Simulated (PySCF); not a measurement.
# HF (SMILES F) at HF/3-21G

Aim: the vertical singlet–triplet gap of HF at HF/3-21G, from 2 runs. Input form: a Python script.

Program for the calculation: PySCF 2.14.0.

4 further runs of the same task are left out: 4 set aside as unsound or not needed.

**What was measured.**

From NIST CCCBDB, for the gas: dipole moment 1.82 D.

The runs below are set against these values where they give the same quantity.

**1. Starting point**

HF has 2 atoms, charge 0, and is taken as a singlet. SMILES: `F`. The shape is that of a PBE0-D4/def2-TZVP optimisation.

Bond lengths: F1–H2 0.920 Å.

**2. A single-point energy at HF/3-21G**

input.py reads:

```python
from pyscf import gto

molecule = gto.M(
    atom='F -0.390000 0.144600 -0.196400; H 0.390000 -0.144600 0.196400',
    charge=0,
    basis='3-21g',
    spin=0,
    max_memory=1860,
    verbose=3,
)

calc0 = molecule.RHF()
calc0.conv_tol = 1e-10
calc0.kernel()
if not calc0.converged:
    calc0 = calc0.newton().run(calc0.mo_coeff, calc0.mo_occ)

etot = calc0.e_tot
print('E(%s) = %.9f' % ('HF', etot))
```

Launch:

```
$ OMP_NUM_THREADS=1 python input.py
```

Standard output:

```text
converged SCF energy = -99.4598795874205
E(HF) = -99.459879587
```

It took 0.87 s on 1 thread of Arm Neoverse V1, shared host; peak memory 0.12 GiB.

**3. The triplet, same level**

job.py reads:

```python
from pyscf import gto, scf

system = gto.M(
    atom=[
    ('F', (-0.390000, 0.144600, -0.196400)),
    ('H', (0.390000, -0.144600, 0.196400)),
],
    verbose=3,
    charge=0,
    spin=2,
    max_memory=1860,
    basis='3-21g',
)

mf = scf.UHF(system)
mf.conv_tol = 1e-10
mf.kernel()
if not mf.converged:
    mf = mf.newton().run(mf.mo_coeff, mf.mo_occ)

e_final = mf.e_tot
print('E(%s) = %.9f' % ('HF', e_final))
```

Launch:

```
$ OMP_NUM_THREADS=1 python job.py
```

Standard output:

```text
WARN: HOMO 0.164810500277605 >= LUMO -0.645628660716505

converged SCF energy = -99.1220028482237  <S^2> = 2.0014398  2S+1 = 3.0009597
E(HF) = -99.122002848
```

It took 0.69 s on 1 thread of Arm Neoverse V1, shared host; peak memory 0.1 GiB.

**4. Results**

At HF/3-21G:

```
                                        quantity         value
                           singlet: total energy  -99.45988 Eh
                          singlet: dipole moment        2.16 D
                            singlet: HOMO energy     -16.29 eV
                            singlet: LUMO energy       7.31 eV
                          singlet: HOMO–LUMO gap      23.60 eV
                           triplet: total energy  -99.12200 Eh
                          triplet: dipole moment        1.77 D
     triplet: HOMO energy (highest over α and β)      -4.78 eV
      triplet: LUMO energy (lowest over α and β)      -0.04 eV
                                   triplet: ⟨S²⟩         2.001
vertical energy of the triplet above the singlet      9.194 eV
```

What this shows: At this shape the triplet lies 9.19 eV (212 kcal/mol) above the singlet. At HF/3-21G: Experiment gives 1.82 D for the dipole moment (NIST CCCBDB), so the computed value is 0.34 D (19 %) too high.
